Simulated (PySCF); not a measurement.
# N₂O: geometry, electronic excitations

Aim: predict the electronic excitations of N₂O (`N#[N+][O-]`).

Computed with PySCF 2.14.0, with density-fitted response routines of our own, on a single molecule in the gas phase. Atoms are numbered from 0 throughout.

### 1 The molecule as given

3 atoms, charge 0, multiplicity 1; geometry from: MMFF94s. The atoms were then displaced at random by about 0.03 Å, so the start is not that level's minimum.

Bonds of the start (Å): N0–N1 1.01, N1–O2 1.38.

### 2 Relaxing the molecule at PBE0-D3(BJ)/def2-SVP

Job settings and geometry (Å):

```
{"job": {"xc": "PBE0", "basis": "def2-SVP", "d3": "d3bj", "grid": 1, "shake": 0.03, "kind": "geom"}, "charge": 0, "multiplicity": 1}
N     -1.138080     0.026700     0.012540
N     -0.129340     0.089880    -0.006470
O      1.251020     0.096620    -0.025960
```

On the command line:

```sh
> OMP_NUM_THREADS=1 python probes_run.py task.json out
```

One launch serves the whole session: the jobs run in the order shown.

**Question.** This job is followed by: TDDFT PBE0/6-31+G*, vertical, gas phase, core orbitals frozen in the response. Predict these results of the whole session: point group; rotational constants (main isotopes); lowest singlet (PBE0/6-31+G*); brightest single state of those computed; lowest triplet.

**Answer**, as computed:

| quantity | value |
| --- | --- |
| point group | Cinfv |
| rotational constants (main isotopes) | 12.78, 12.78 GHz |
| lowest singlet (PBE0/6-31+G*) | 6.73 eV (184 nm), f = 0.000 |
| brightest single state of those computed | state 6, 10.34 eV, f = 0.554 |
| lowest triplet | 5.57 eV |

**Reading.** The start was shaken at random, so part of the energy gained undoes that. The optimisation took 6 steps and gained 2.138 eV; among the close pairs (by a distance rule), N1–O2 changed most, from 1.381 to 1.173 Å. The first singlet state (HOMO→LUMO 0.48, HOMO−1→LUMO+1 0.48) lies at 6.73 eV and is dark; of the 10 states computed, the strongest absorption comes from state 6 at 10.34 eV. The lowest triplet lies 1.16 eV below the lowest singlet (triplets in Tamm-Dancoff, singlets in full TDDFT). States above −ε(HOMO) lie where TDDFT describes them poorly and they hang on the basis; the brightest is among them. The dipole moment, 0.02 D, compares with 0.16 D measured. The polarisability is 16 % below the measured 3.00 Å³.

**Sources of the measured values.**

NIST CCCBDB Release 22 (SRD 101), experimental dipoles reports, for the gas: dipole moment 0.161 D.

From NIST CCCBDB Release 22 (SRD 101), experimental polarizabilities, for the gas: polarisability 2.998 Å³.

Wall time of the runs with 3 atoms in the input: TDDFT PBE0/6-31+G*, 2 s; PBE0-D3(BJ)/def2-SVP geometry optimisation, 4.2 s. They ran on one thread of Arm Neoverse N1. The times give a sense of scale, and aren't a controlled comparison. The hosts were shared with other jobs, which can slow a run.
